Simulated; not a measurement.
**AlC2 (doublet): trial inputs and their diagnosis at distance C1–Al2 = 1.920 Å**

3 inputs are run for AlC2 (doublet) as typed; the log has to tell whether the result can be used and what must change.

The runs use an electronic-structure code, Gaussian basis; the settings change from run to run.

47 further runs of the same task are left out: 18 for a known fault of the program, 1 for a mislabelled method, 20 that didn't finish, 8 set aside as unsound or not needed.

## 1. The system

The geometry derives from a PBE0/def2-TZVP stationary point (not a proven minimum). One bond is set to the value named and the two fragments are kept rigid.

3 atoms, charge 0, spin multiplicity 2.

Atoms are counted from 1 here; the program's logs count them from 0.

Bond lengths: C1–Al2 1.920 Å, Al2–C3 1.920 Å. Angles: C1–Al2–C3 180.0°.

## 2. Attempt 1

The input, in.yaml:

```yaml
crystal:
  periodic: [false, false, false]
  atoms:
    - {symbol: C, position_ang: [0.000000, 0.000000, 1.920050]}
    - {symbol: Al, position_ang: [0.000000, 0.000000, 0.000000]}
    - {symbol: C, position_ang: [0.000000, 0.000000, -1.920050]}
basis:
  gaussian: {orbitals: cc-pVDZ}
correlation: {method: sc_nevpt2, electrons: valence, active_space: {window: {electrons: 3, orbitals: 3}}}
accuracy: high
magnetization: {spin_polarized: true, initial_magnetization: 1}
```

Run with:

```sh
> dft run in.yaml --threads 1 --pin off --events-out ev --progress --plain --max-ram 2393MiB
```

Log:

```text
Error: invalid value for `correlation.active_space`: it starts from restricted Hartree–Fock orbitals; set hamiltonian.xc: hf without magnetization.spin_polarized
```

Run time: 0.03 s. Hardware: 1 thread of AMD EPYC 9R45, shared host.

**Diagnosis.** The run was refused. An active space is asked on unrestricted orbitals. Cure: drop spin_polarized: true.

## 3. Attempt 2

The input, in.yaml:

```yaml
crystal:
  periodic: [false, false, false]
  atoms:
    - {symbol: C, position_ang: [0.000000, 0.000000, 1.920050]}
    - {symbol: Al, position_ang: [0.000000, 0.000000, 0.000000]}
    - {symbol: C, position_ang: [0.000000, 0.000000, -1.920050]}
basis:
  gaussian: {orbitals: aug-cc-pVTZ}
magnetization: {spin_polarized: false, initial_magnetization: 1}
correlation: {method: fci, electrons: all, diis_vectors: 4}
```

Launched as before.

Log:

```text
Error: "diis_vectors" apply only to coupled cluster; leave them out
```

Run time: 0.03 s. Hardware: 1 thread of AMD EPYC 9R45, shared host.

**Diagnosis.** The run was refused. It says: «"diis_vectors" apply only to coupled cluster».

## 4. Attempt 3

The input, in.yaml:

```yaml
crystal:
  periodic: [false, false, false]
  atoms:
    - {symbol: C, position_ang: [0.000000, 0.000000, 1.920050]}
    - {symbol: Al, position_ang: [0.000000, 0.000000, 0.000000]}
    - {symbol: C, position_ang: [0.000000, 0.000000, -1.920050]}
basis:
  gaussian: {orbitals: 6-31G}
magnetization: {spin_polarized: false, initial_magnetization: 1}
correlation: {method: sc_nevpt2, electrons: outside_noble_gas, active_space: {window: {electrons: 3, orbitals: 3}, states: [{multiplicity: 3, weights: [1, 1, 1, 1, 1, 1, 1, 1, 1, 1, 1, 1, 1, 1, 1, 1, 1, 1, 1, 1, 1, 1, 1, 1, 1, 1, 1, 1, 1, 1]}]}}
```

Launched as before.

Log:

```text
Functional definition: HF
  name "HF"
  cite "Fock, Z. Phys. 61, 126 (1930) doi:10.1007/BF01340294"
  parent pbe
  exchange = exact_x
  correlation = 0
667 factors; integrals over basis functions are off by at most 1.1e-7 eV
mean field evaluation 1: about -8627.8002 eV, gradient 1.0e1 eV
mean field evaluation 2: about -8627.8592 eV, gradient 1.0e1 eV
mean field evaluation 4: about -8629.2181 eV, gradient 2.6e0 eV
mean field evaluation 8: about -8629.3375 eV, gradient 1.6e-1 eV
mean field evaluation 16: about -8629.3376 eV, gradient 2.9e-3 eV
mean field evaluation 32: about -8630.5610 eV, gradient 2.3e0 eV
mean field evaluation 64: about -8629.7697 eV, gradient 7.7e-7 eV
mean field evaluation 96: about -8629.7697 eV, gradient 9.9e-6 eV
mean field evaluation 128: about -8629.7829 eV, gradient 2.4e-1 eV
mean field evaluation 160: about -8630.0900 eV, gradient 2.4e0 eV
mean field evaluation 192: about -8629.3070 eV, gradient 6.7e0 eV
mean field evaluation 224: about -8630.3345 eV, gradient 7.4e-1 eV
mean field evaluation 256: about -8626.9373 eV, gradient 1.1e1 eV
mean field evaluation 288: about -8629.1267 eV, gradient 2.5e0 eV
mean field -8630.70487442 eV, -317.1725540329 hartree, gradient 2.0e-6 eV, S^2 0.750000; 20 other end points of the search recorded, 0 dependent functions left out
reference -8629.76969572 eV, -317.1381868495 hartree; 13, 12 occupied and 18, 19 virtual orbitals, 667 factors
Error: 3 electrons in 3 orbitals have no state of multiplicity 3
```

Run time: 1.1 s. Hardware: 1 thread of AMD EPYC 9R45, shared host.

What is wrong: The run stopped with an error. The list of states asked for (weights, spin or count) can't be met. Cure: mend what the message names.

## 5. Summary

```csv
attempt,level,ended,cause,time
1,"NEVPT2(3,3)/cc-pVDZ",refused,an active space is asked on unrestricted orbitals,0.03 s
2,FCI/aug-cc-pVTZ,refused,"diis_vectors" apply only to coupled cluster,0.03 s
3,"NEVPT2(3,3)/6-31G",stopped by an error,"the list of states asked for (weights, spin or count) can't be met",1.1 s
```

2 refused, 1 stopped by an error.
